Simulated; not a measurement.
With DFT-r²SCAN with PAW potentials, MoSe$_{2}$ in the hexagonal phase (P6_3/mmc; Mo on 2c, Se on 4f) relaxes to a = 3.320 Å, c = 13.639 Å. Mo has 6 nearest neighbours from 2.53 Å (trigonal prismatic); Se has 3 nearest neighbours from 2.53 Å (trigonal pyramidal). Against the elements it lies at -0.75 eV/atom, with no fitted shifts.

It is gapped at this level: 1.19 eV (indirect). The valence maximum lies at Γ and the conduction minimum on the K–Γ line, 45 % of the way from K (6 equivalent valleys).

Measured, for comparison: gap (eV) 1.09 [bulk 2H; room temperature; as given in Carlos M. O. Bastos, Rafael Besse, Juarez L. F. Da Silva et al., Physical Review Materials (2019), arXiv:1903.08112] against 1.19 (no spin–orbit coupling); a (Å) 3.289 [room temperature; 300 K; as given in arXiv:1605.07067] against 3.320; c (Å) 12.927 [room temperature; 300 K; as given in arXiv:1605.07067] against 13.639. The calculation is for a static lattice.

The r²SCAN relaxation kept the symmetry of its start. The run is not spin-polarised. A crystal of weakly bound layers computed without a dispersion correction: the cell and the soft elastic constants depend strongly on that. The references are the lowest solids computed at this level, not always the standard phases. Spin–orbit coupling is left out wherever it is not named.

Potentials: the earlier of the program's two PAW sets. The files were generated under PBE; for other functionals the program regenerates the frozen cores, and for LDA and PBEsol the local potential too.
